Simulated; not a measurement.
# AlH (triplet): PBE, BLYP, r2SCAN, B97M-V, PBE0, B3LYP over vertical spin and charge gaps, def2-QZVPP

How well do these functionals follow the top wave-function level for AlH (triplet) over vertical spin and charge gaps?

Method: def2-QZVPP, all electrons in the functionals; program: unnamed code, Gaussian basis.

To be run: PBE, BLYP, r2SCAN, B97M-V, PBE0, B3LYP, at charge 0, triplet; charge 0, singlet; charge 0, quintet; charge 1, doublet; charge 1, quartet.

2 further runs of the same task are left out: 2 set aside as unsound or not needed.

## (1) What is computed

The geometry is a PBE0/def2-TZVP stationary point (not a proven minimum).

2 atoms, charge 0, spin multiplicity 3.

Atoms are counted from 1 here; the program's logs count them from 0.

Bond lengths: Al1–H2 1.605 Å.

No dispersion term is added; B97M-V holds VV10 nonlocal correlation. B3LYP takes the VWN-RPA correlation.

The geometry shown and the zero of energy belong to the point charge 0, triplet. The yardstick, UCCSD(T), and other wave-function levels (R restricted, U unrestricted, valence and pair active spaces) come from earlier runs.

## (2) PBE, charge 0, triplet

Contents of in.yaml:

```yaml
crystal:
  periodic: [false, false, false]
  atoms:
    - {symbol: Al, position_ang: [0.000000, 0.000000, 0.000000]}
    - {symbol: H, position_ang: [0.000000, 0.000000, 1.604550]}
basis:
  gaussian: {orbitals: "def2-QZVPP.json"}
magnetization: {spin_polarized: true, initial_magnetization: 2}
hamiltonian: {xc: {name: PBE}}
output: {orbitals: {seedname: orbitals}}
```

Started as:

```bash
dft run in.yaml --threads 1 --pin off --events-out ev --progress --plain --max-ram 2393MiB
```

Output, cut to the lines that bear on the results:

```text
Functional definition: PBE
  name "PBE"
  cite "Perdew, Burke & Ernzerhof, Phys. Rev. Lett. 77, 3865 (1996) doi:10.1103/PhysRevLett.77.3865"
  parent pbe
[...]
412 factors; their error is unknown
[...]
mean field -6606.47650837 eV, -242.7835336519 hartree, gradient 4.6e-6 eV, S^2 2.002265; 3 other end points of the search recorded, 0 dependent functions left out
reference -6606.47655199 eV, -242.7835352551 hartree; 8, 6 occupied and 92, 94 virtual orbitals, 412 factors
Total energy: -6606.47655199 eV, -242.7835352551 hartree
```

Wall time 1.4 s (1 thread of Arm Neoverse V2, shared host).

From the report: ⟨S²⟩ of the determinant 2.002 (pure triplet: 2.00).

## (3) PBE, charge 0, singlet

in.yaml, as its differences from that of step 2:

```diff
@@ -7,3 +7,3 @@
   gaussian: {orbitals: "def2-QZVPP.json"}
-magnetization: {spin_polarized: true, initial_magnetization: 2}
+magnetization: {spin_polarized: true, initial_magnetization: 0}
 hamiltonian: {xc: {name: PBE}}
```

The command is unchanged.

Output, cut to the lines that bear on the results:

```text
Functional definition: PBE
  name "PBE"
  cite "Perdew, Burke & Ernzerhof, Phys. Rev. Lett. 77, 3865 (1996) doi:10.1103/PhysRevLett.77.3865"
  parent pbe
[...]
412 factors; their error is unknown
[...]
mean field -6608.13585201 eV, -242.8445134061 hartree, gradient 2.1e-5 eV, S^2 0.000000; 1 other end points of the search recorded, 0 dependent functions left out
reference -6608.13588794 eV, -242.8445147266 hartree; 7, 7 occupied and 93, 93 virtual orbitals, 412 factors
Total energy: -6608.13588794 eV, -242.8445147266 hartree
```

Run time: 1.1 s. Hardware: 1 thread of Arm Neoverse V2, shared host.

From the report: ⟨S²⟩ of the determinant 0.000 (pure singlet: 0.00).

From charge 0, triplet: -38.3 kcal/mol.

## (4) PBE, charge 0, quintet

in.yaml, as its differences from that of step 3:

```diff
@@ -7,3 +7,3 @@
   gaussian: {orbitals: "def2-QZVPP.json"}
-magnetization: {spin_polarized: true, initial_magnetization: 0}
+magnetization: {spin_polarized: true, initial_magnetization: 4}
 hamiltonian: {xc: {name: PBE}}
```

Launched as before.

Output, cut to the lines that bear on the results:

```text
Functional definition: PBE
  name "PBE"
  cite "Perdew, Burke & Ernzerhof, Phys. Rev. Lett. 77, 3865 (1996) doi:10.1103/PhysRevLett.77.3865"
  parent pbe
[...]
412 factors; their error is unknown
[...]
mean field -6600.96534539 eV, -242.5810021482 hartree, gradient 7.8e-6 eV, S^2 6.000013; 0 other end points of the search recorded, 0 dependent functions left out
reference -6600.96538832 eV, -242.5810037258 hartree; 9, 5 occupied and 91, 95 virtual orbitals, 412 factors
Total energy: -6600.96538832 eV, -242.5810037258 hartree
```

Wall time 1.1 s (1 thread of Arm Neoverse V2, shared host).

From the report: ⟨S²⟩ of the determinant 6.000 (pure quintet: 6.00).

From charge 0, triplet: +127.1 kcal/mol.

## (5) PBE, charge 1, doublet

in.yaml, as its differences from that of step 4:

```diff
@@ -7,3 +7,4 @@
   gaussian: {orbitals: "def2-QZVPP.json"}
-magnetization: {spin_polarized: true, initial_magnetization: 4}
+total_charge: 1
+magnetization: {spin_polarized: true, initial_magnetization: 1}
 hamiltonian: {xc: {name: PBE}}
```

Launched as before.

Output, cut to the lines that bear on the results:

```text
Functional definition: PBE
  name "PBE"
  cite "Perdew, Burke & Ernzerhof, Phys. Rev. Lett. 77, 3865 (1996) doi:10.1103/PhysRevLett.77.3865"
  parent pbe
[...]
412 factors; their error is unknown
[...]
mean field -6600.03243938 eV, -242.5467184847 hartree, gradient 2.2e-5 eV, S^2 0.755221; 0 other end points of the search recorded, 0 dependent functions left out
reference -6600.03247664 eV, -242.5467198538 hartree; 7, 6 occupied and 93, 94 virtual orbitals, 412 factors
Total energy: -6600.03247664 eV, -242.5467198538 hartree
```

Wall time 1.1 s (1 thread of Arm Neoverse V2, shared host).

From the report: ⟨S²⟩ of the determinant 0.755 (pure doublet: 0.75).

From charge 0, triplet: +148.6 kcal/mol.

## (6) PBE, charge 1, quartet

in.yaml, as its differences from that of step 5:

```diff
@@ -8,3 +8,3 @@
 total_charge: 1
-magnetization: {spin_polarized: true, initial_magnetization: 1}
+magnetization: {spin_polarized: true, initial_magnetization: 3}
 hamiltonian: {xc: {name: PBE}}
```

Launched as before.

Output, cut to the lines that bear on the results:

```text
Functional definition: PBE
  name "PBE"
  cite "Perdew, Burke & Ernzerhof, Phys. Rev. Lett. 77, 3865 (1996) doi:10.1103/PhysRevLett.77.3865"
  parent pbe
[...]
412 factors; their error is unknown
[...]
mean field -6593.88181191 eV, -242.3206870942 hartree, gradient 1.6e-5 eV, S^2 3.750019; 2 other end points of the search recorded, 0 dependent functions left out
reference -6593.88185910 eV, -242.3206888284 hartree; 8, 5 occupied and 92, 95 virtual orbitals, 412 factors
Total energy: -6593.88185910 eV, -242.3206888284 hartree
```

Run time: 1.3 s. Hardware: 1 thread of Arm Neoverse V2, shared host.

From the report: ⟨S²⟩ of the determinant 3.750 (pure quartet: 3.75).

From charge 0, triplet: +290.4 kcal/mol.

## (7) BLYP, charge 0, triplet

Contents of in.yaml:

```yaml
crystal:
  periodic: [false, false, false]
  atoms:
    - {symbol: Al, position_ang: [0.000000, 0.000000, 0.000000]}
    - {symbol: H, position_ang: [0.000000, 0.000000, 1.604550]}
basis:
  gaussian: {orbitals: "def2-QZVPP.json"}
magnetization: {spin_polarized: true, initial_magnetization: 2}
hamiltonian: {xc: {name: BLYP}}
```

The command is unchanged.

Output, cut to the lines that bear on the results:

```text
Functional definition: BLYP
  name "BLYP"
  cite "Becke, Phys. Rev. A 38, 3098 (1988) doi:10.1103/PhysRevA.38.3098"
  cite "Lee, Yang & Parr, Phys. Rev. B 37, 785 (1988) doi:10.1103/PhysRevB.37.785"
[...]
412 factors; their error is unknown
[...]
mean field -6610.33657512 eV, -242.9253884886 hartree, gradient 3.4e-6 eV, S^2 2.002759; 1 other end points of the search recorded, 0 dependent functions left out
reference -6610.33682292 eV, -242.9253975951 hartree; 8, 6 occupied and 92, 94 virtual orbitals, 412 factors
Total energy: -6610.33682292 eV, -242.9253975951 hartree
```

It took 1.5 s on 1 thread of Arm Neoverse V2, shared host.

From the report: ⟨S²⟩ of the determinant 2.003 (pure triplet: 2.00).

## (8) BLYP, charge 0, singlet

in.yaml, as its differences from that of step 7:

```diff
@@ -7,3 +7,3 @@
   gaussian: {orbitals: "def2-QZVPP.json"}
-magnetization: {spin_polarized: true, initial_magnetization: 2}
+magnetization: {spin_polarized: true, initial_magnetization: 0}
 hamiltonian: {xc: {name: BLYP}}
```

The command is unchanged.

Output, cut to the lines that bear on the results:

```text
Functional definition: BLYP
  name "BLYP"
  cite "Becke, Phys. Rev. A 38, 3098 (1988) doi:10.1103/PhysRevA.38.3098"
  cite "Lee, Yang & Parr, Phys. Rev. B 37, 785 (1988) doi:10.1103/PhysRevB.37.785"
[...]
412 factors; their error is unknown
[...]
mean field -6612.21547983 eV, -242.9944369630 hartree, gradient 2.0e-5 eV, S^2 0.000000; 1 other end points of the search recorded, 0 dependent functions left out
reference -6612.21572511 eV, -242.9944459769 hartree; 7, 7 occupied and 93, 93 virtual orbitals, 412 factors
Total energy: -6612.21572511 eV, -242.9944459769 hartree
```

Run time: 1.2 s. Hardware: 1 thread of Arm Neoverse V2, shared host.

From the report: ⟨S²⟩ of the determinant 0.000 (pure singlet: 0.00).

From charge 0, triplet: -43.3 kcal/mol.

## (9) BLYP, charge 0, quintet

in.yaml, as its differences from that of step 8:

```diff
@@ -7,3 +7,3 @@
   gaussian: {orbitals: "def2-QZVPP.json"}
-magnetization: {spin_polarized: true, initial_magnetization: 0}
+magnetization: {spin_polarized: true, initial_magnetization: 4}
 hamiltonian: {xc: {name: BLYP}}
```

The command is unchanged.

Output, cut to the lines that bear on the results:

```text
Functional definition: BLYP
  name "BLYP"
  cite "Becke, Phys. Rev. A 38, 3098 (1988) doi:10.1103/PhysRevA.38.3098"
  cite "Lee, Yang & Parr, Phys. Rev. B 37, 785 (1988) doi:10.1103/PhysRevB.37.785"
[...]
412 factors; their error is unknown
[...]
mean field -6604.38692892 eV, -242.7067430235 hartree, gradient 1.0e-5 eV, S^2 6.000012; 0 other end points of the search recorded, 0 dependent functions left out
reference -6604.38723822 eV, -242.7067543900 hartree; 9, 5 occupied and 91, 95 virtual orbitals, 412 factors
Total energy: -6604.38723822 eV, -242.7067543900 hartree
```

Wall time 1.2 s (1 thread of Arm Neoverse V2, shared host).

From the report: ⟨S²⟩ of the determinant 6.000 (pure quintet: 6.00).

From charge 0, triplet: +137.2 kcal/mol.

## (10) BLYP, charge 1, doublet

in.yaml, as its differences from that of step 9:

```diff
@@ -7,3 +7,4 @@
   gaussian: {orbitals: "def2-QZVPP.json"}
-magnetization: {spin_polarized: true, initial_magnetization: 4}
+total_charge: 1
+magnetization: {spin_polarized: true, initial_magnetization: 1}
 hamiltonian: {xc: {name: BLYP}}
```

Launched as before.

Output, cut to the lines that bear on the results:

```text
Functional definition: BLYP
  name "BLYP"
  cite "Becke, Phys. Rev. A 38, 3098 (1988) doi:10.1103/PhysRevA.38.3098"
  cite "Lee, Yang & Parr, Phys. Rev. B 37, 785 (1988) doi:10.1103/PhysRevB.37.785"
[...]
412 factors; their error is unknown
[...]
mean field -6604.15216701 eV, -242.6981156825 hartree, gradient 3.8e-6 eV, S^2 0.755347; 0 other end points of the search recorded, 0 dependent functions left out
reference -6604.15241319 eV, -242.6981247294 hartree; 7, 6 occupied and 93, 94 virtual orbitals, 412 factors
Total energy: -6604.15241319 eV, -242.6981247294 hartree
```

Run time: 1.3 s. Hardware: 1 thread of Arm Neoverse V2, shared host.

From the report: ⟨S²⟩ of the determinant 0.755 (pure doublet: 0.75).

From charge 0, triplet: +142.6 kcal/mol.

## (11) BLYP, charge 1, quartet

in.yaml, as its differences from that of step 10:

```diff
@@ -8,3 +8,3 @@
 total_charge: 1
-magnetization: {spin_polarized: true, initial_magnetization: 1}
+magnetization: {spin_polarized: true, initial_magnetization: 3}
 hamiltonian: {xc: {name: BLYP}}
```

The command is unchanged.

Output, cut to the lines that bear on the results:

```text
Functional definition: BLYP
  name "BLYP"
  cite "Becke, Phys. Rev. A 38, 3098 (1988) doi:10.1103/PhysRevA.38.3098"
  cite "Lee, Yang & Parr, Phys. Rev. B 37, 785 (1988) doi:10.1103/PhysRevB.37.785"
[...]
412 factors; their error is unknown
[...]
mean field -6597.63481320 eV, -242.4586073476 hartree, gradient 2.3e-5 eV, S^2 3.750012; 3 other end points of the search recorded, 0 dependent functions left out
reference -6597.63512155 eV, -242.4586186793 hartree; 8, 5 occupied and 92, 95 virtual orbitals, 412 factors
Total energy: -6597.63512155 eV, -242.4586186793 hartree
```

It took 1.5 s on 1 thread of Arm Neoverse V2, shared host.

From the report: ⟨S²⟩ of the determinant 3.750 (pure quartet: 3.75).

From charge 0, triplet: +292.9 kcal/mol.

## (12) r2SCAN, charge 0, triplet

Contents of in.yaml:

```yaml
crystal:
  periodic: [false, false, false]
  atoms:
    - {symbol: Al, position_ang: [0.000000, 0.000000, 0.000000]}
    - {symbol: H, position_ang: [0.000000, 0.000000, 1.604550]}
basis:
  gaussian: {orbitals: "def2-QZVPP.json"}
magnetization: {spin_polarized: true, initial_magnetization: 2}
hamiltonian: {xc: {name: r2SCAN}}
```

Launched as before.

Output, cut to the lines that bear on the results:

```text
Functional definition: r2SCAN
  name "r2SCAN"
  cite "Furness, Kaplan, Ning, Perdew & Sun, J. Phys. Chem. Lett. 11, 8208 (2020) doi:10.1021/acs.jpclett.0c02405"
  cite "Furness, Kaplan, Ning, Perdew & Sun, J. Phys. Chem. Lett. 11, 9248 (2020) doi:10.1021/acs.jpclett.0c03077"
  parent r2scan
[...]
412 factors; their error is unknown
[...]
mean field -6609.50492180 eV, -242.8948257929 hartree, gradient 5.2e-5 eV, S^2 2.004876; 1 other end points of the search recorded, 0 dependent functions left out
reference -6609.50494377 eV, -242.8948266001 hartree; 8, 6 occupied and 92, 94 virtual orbitals, 412 factors
Total energy: -6609.50494377 eV, -242.8948266001 hartree
```

It took 3.3 s on 1 thread of Arm Neoverse V2, shared host.

From the report: ⟨S²⟩ of the determinant 2.005 (pure triplet: 2.00).

## (13) r2SCAN, charge 0, singlet

in.yaml, as its differences from that of step 12:

```diff
@@ -7,3 +7,3 @@
   gaussian: {orbitals: "def2-QZVPP.json"}
-magnetization: {spin_polarized: true, initial_magnetization: 2}
+magnetization: {spin_polarized: true, initial_magnetization: 0}
 hamiltonian: {xc: {name: r2SCAN}}
```

The command is unchanged.

Output, cut to the lines that bear on the results:

```text
Functional definition: r2SCAN
  name "r2SCAN"
  cite "Furness, Kaplan, Ning, Perdew & Sun, J. Phys. Chem. Lett. 11, 8208 (2020) doi:10.1021/acs.jpclett.0c02405"
  cite "Furness, Kaplan, Ning, Perdew & Sun, J. Phys. Chem. Lett. 11, 9248 (2020) doi:10.1021/acs.jpclett.0c03077"
  parent r2scan
[...]
412 factors; their error is unknown
[...]
mean field -6610.96622424 eV, -242.9485276671 hartree, gradient 6.7e-6 eV, S^2 0.000000; 1 other end points of the search recorded, 0 dependent functions left out
reference -6610.96624210 eV, -242.9485283233 hartree; 7, 7 occupied and 93, 93 virtual orbitals, 412 factors
Total energy: -6610.96624210 eV, -242.9485283233 hartree
```

It took 4.6 s on 1 thread of Arm Neoverse V2, shared host.

From the report: ⟨S²⟩ of the determinant 0.000 (pure singlet: 0.00).

From charge 0, triplet: -33.7 kcal/mol.

## (14) r2SCAN, charge 0, quintet

in.yaml, as its differences from that of step 13:

```diff
@@ -7,3 +7,3 @@
   gaussian: {orbitals: "def2-QZVPP.json"}
-magnetization: {spin_polarized: true, initial_magnetization: 0}
+magnetization: {spin_polarized: true, initial_magnetization: 4}
 hamiltonian: {xc: {name: r2SCAN}}
```

The command is unchanged.

Output, cut to the lines that bear on the results:

```text
Functional definition: r2SCAN
  name "r2SCAN"
  cite "Furness, Kaplan, Ning, Perdew & Sun, J. Phys. Chem. Lett. 11, 8208 (2020) doi:10.1021/acs.jpclett.0c02405"
  cite "Furness, Kaplan, Ning, Perdew & Sun, J. Phys. Chem. Lett. 11, 9248 (2020) doi:10.1021/acs.jpclett.0c03077"
  parent r2scan
[...]
412 factors; their error is unknown
[...]
mean field -6604.25211247 eV, -242.7017886105 hartree, gradient 5.2e-5 eV, S^2 6.000079; 0 other end points of the search recorded, 0 dependent functions left out
reference -6604.25213355 eV, -242.7017893849 hartree; 9, 5 occupied and 91, 95 virtual orbitals, 412 factors
Total energy: -6604.25213355 eV, -242.7017893849 hartree
```

Run time: 2.1 s. Hardware: 1 thread of Arm Neoverse V2, shared host.

From the report: ⟨S²⟩ of the determinant 6.000 (pure quintet: 6.00).

From charge 0, triplet: +121.1 kcal/mol.

## (15) r2SCAN, charge 1, doublet

in.yaml, as its differences from that of step 14:

```diff
@@ -7,3 +7,4 @@
   gaussian: {orbitals: "def2-QZVPP.json"}
-magnetization: {spin_polarized: true, initial_magnetization: 4}
+total_charge: 1
+magnetization: {spin_polarized: true, initial_magnetization: 1}
 hamiltonian: {xc: {name: r2SCAN}}
```

The command is unchanged.

Output, cut to the lines that bear on the results:

```text
Functional definition: r2SCAN
  name "r2SCAN"
  cite "Furness, Kaplan, Ning, Perdew & Sun, J. Phys. Chem. Lett. 11, 8208 (2020) doi:10.1021/acs.jpclett.0c02405"
  cite "Furness, Kaplan, Ning, Perdew & Sun, J. Phys. Chem. Lett. 11, 9248 (2020) doi:10.1021/acs.jpclett.0c03077"
  parent r2scan
[...]
412 factors; their error is unknown
[...]
mean field -6602.97546561 eV, -242.6548727037 hartree, gradient 5.6e-5 eV, S^2 0.762309; 0 other end points of the search recorded, 0 dependent functions left out
reference -6602.97547936 eV, -242.6548732090 hartree; 7, 6 occupied and 93, 94 virtual orbitals, 412 factors
Total energy: -6602.97547936 eV, -242.6548732090 hartree
```

Wall time 2.4 s (1 thread of Arm Neoverse V2, shared host).

From the report: ⟨S²⟩ of the determinant 0.762 (pure doublet: 0.75).

From charge 0, triplet: +150.6 kcal/mol.

## (16) r2SCAN, charge 1, quartet

in.yaml, as its differences from that of step 15:

```diff
@@ -8,3 +8,3 @@
 total_charge: 1
-magnetization: {spin_polarized: true, initial_magnetization: 1}
+magnetization: {spin_polarized: true, initial_magnetization: 3}
 hamiltonian: {xc: {name: r2SCAN}}
```

Same command.

Output, cut to the lines that bear on the results:

```text
Functional definition: r2SCAN
  name "r2SCAN"
  cite "Furness, Kaplan, Ning, Perdew & Sun, J. Phys. Chem. Lett. 11, 8208 (2020) doi:10.1021/acs.jpclett.0c02405"
  cite "Furness, Kaplan, Ning, Perdew & Sun, J. Phys. Chem. Lett. 11, 9248 (2020) doi:10.1021/acs.jpclett.0c03077"
  parent r2scan
[...]
412 factors; their error is unknown
[...]
mean field -6597.10432378 eV, -242.4391122210 hartree, gradient 4.5e-5 eV, S^2 3.750082; 2 other end points of the search recorded, 0 dependent functions left out
reference -6597.10433921 eV, -242.4391127879 hartree; 8, 5 occupied and 92, 95 virtual orbitals, 412 factors
Total energy: -6597.10433921 eV, -242.4391127879 hartree
```

It took 2.8 s on 1 thread of Arm Neoverse V2, shared host.

From the report: ⟨S²⟩ of the determinant 3.750 (pure quartet: 3.75).

From charge 0, triplet: +286.0 kcal/mol.

## (17) B97M-V, charge 0, triplet

Contents of in.yaml:

```yaml
crystal:
  periodic: [false, false, false]
  atoms:
    - {symbol: Al, position_ang: [0.000000, 0.000000, 0.000000]}
    - {symbol: H, position_ang: [0.000000, 0.000000, 1.604550]}
basis:
  gaussian: {orbitals: "def2-QZVPP.json"}
magnetization: {spin_polarized: true, initial_magnetization: 2}
hamiltonian: {xc: {name: B97M-V}}
```

The command is unchanged.

Output, cut to the lines that bear on the results:

```text
Functional definition: B97M-V
  name "B97M-V"
  cite "Mardirossian & Head-Gordon, J. Chem. Phys. 142, 074111 (2015) doi:10.1063/1.4907719"
  cite "Becke, J. Chem. Phys. 107, 8554 (1997) doi:10.1063/1.475007"
  cite "Vydrov & Van Voorhis, J. Chem. Phys. 133, 244103 (2010) doi:10.1063/1.3521275"
  # Of w^i u^j: cxij and so on, Table III.
[...]
  gx(w, u) = cx00 + cx01*u + cx02*u^2 + (cx10 + cx11*u)*w
[...]
  gos(w, u) = cos00 + cos01*u + cos03*u^3 + cos10*w + cos32*w^3*u^2
[...]
      + integral(e_c_pw_mod_opposite_spin*gos(b97_w_opposite, b97_u_opposite)) + vv10(b, c)
412 factors; their error is unknown
[...]
mean field -6608.53193553 eV, -242.8590692070 hartree, gradient 4.8e-5 eV, S^2 2.001645; 1 other end points of the search recorded, 0 dependent functions left out
reference -6608.53199585 eV, -242.8590714235 hartree; 8, 6 occupied and 92, 94 virtual orbitals, 412 factors
Total energy: -6608.53199585 eV, -242.8590714235 hartree
```

It took 4.6 s on 1 thread of Arm Neoverse V2, shared host.

From the report: ⟨S²⟩ of the determinant 2.002 (pure triplet: 2.00).

## (18) B97M-V, charge 0, singlet

in.yaml, as its differences from that of step 17:

```diff
@@ -7,3 +7,3 @@
   gaussian: {orbitals: "def2-QZVPP.json"}
-magnetization: {spin_polarized: true, initial_magnetization: 2}
+magnetization: {spin_polarized: true, initial_magnetization: 0}
 hamiltonian: {xc: {name: B97M-V}}
```

The command is unchanged.

Output, cut to the lines that bear on the results:

```text
Functional definition: B97M-V
  name "B97M-V"
  cite "Mardirossian & Head-Gordon, J. Chem. Phys. 142, 074111 (2015) doi:10.1063/1.4907719"
  cite "Becke, J. Chem. Phys. 107, 8554 (1997) doi:10.1063/1.475007"
  cite "Vydrov & Van Voorhis, J. Chem. Phys. 133, 244103 (2010) doi:10.1063/1.3521275"
  # Of w^i u^j: cxij and so on, Table III.
[...]
  gx(w, u) = cx00 + cx01*u + cx02*u^2 + (cx10 + cx11*u)*w
[...]
  gos(w, u) = cos00 + cos01*u + cos03*u^3 + cos10*w + cos32*w^3*u^2
[...]
      + integral(e_c_pw_mod_opposite_spin*gos(b97_w_opposite, b97_u_opposite)) + vv10(b, c)
412 factors; their error is unknown
[...]
mean field -6610.48590864 eV, -242.9308763941 hartree, gradient 5.1e-5 eV, S^2 0.000000; 1 other end points of the search recorded, 0 dependent functions left out
reference -6610.48596103 eV, -242.9308783194 hartree; 7, 7 occupied and 93, 93 virtual orbitals, 412 factors
Total energy: -6610.48596103 eV, -242.9308783194 hartree
```

Run time: 3.2 s. Hardware: 1 thread of Arm Neoverse V2, shared host.

From the report: ⟨S²⟩ of the determinant 0.000 (pure singlet: 0.00).

From charge 0, triplet: -45.1 kcal/mol.

(Part 1 of 2 ends here.)
